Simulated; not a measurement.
Cu₃Au (Cu3Au type): measured values beside static-lattice DFT from the program (plane waves, PAW), each functional on its own relaxed cell.

Basis and source of the measured values:
- a, V: temperature not stated; as given in Niraj K. Nepal, Santosh Adhikari, Jefferson E. Bates et al., Physical review. B. (2019), arXiv:1905.09348
- ΔH_f: room temperature; 320 K; as given in Niraj K. Nepal, Santosh Adhikari, Jefferson E. Bates et al., Physical review. B. (2019), arXiv:1905.09348

```json
[
 {"quantity": "a (Å)", "measured": "3.750", "PBE": "[?]"},
 {"quantity": "V (Å³/atom)", "measured": "13.18", "PBE": "[?]"},
 {"quantity": "ΔH_f (eV/atom)", "measured": "-0.07", "PBE": "[?]"}
]
```

Task: Fill in the missing entries.

Result: 
- a (Å), PBE: 3.781
- V (Å³/atom), PBE: 13.51
- ΔH_f (eV/atom), PBE: -0.04

Where the basis is not the static lattice, differences also hold thermal and zero-point effects, which the calculations leave out.

The cell was relaxed under the symmetry of its start. Rows with no word on spin ran without spin polarisation. Spin–orbit coupling is left out wherever it is not named.

Potentials: the later of the program's two PAW sets.

The program is a plane-wave DFT code.

Formation energies count from the lowest solids of the elements computed at the same level, not from gases.
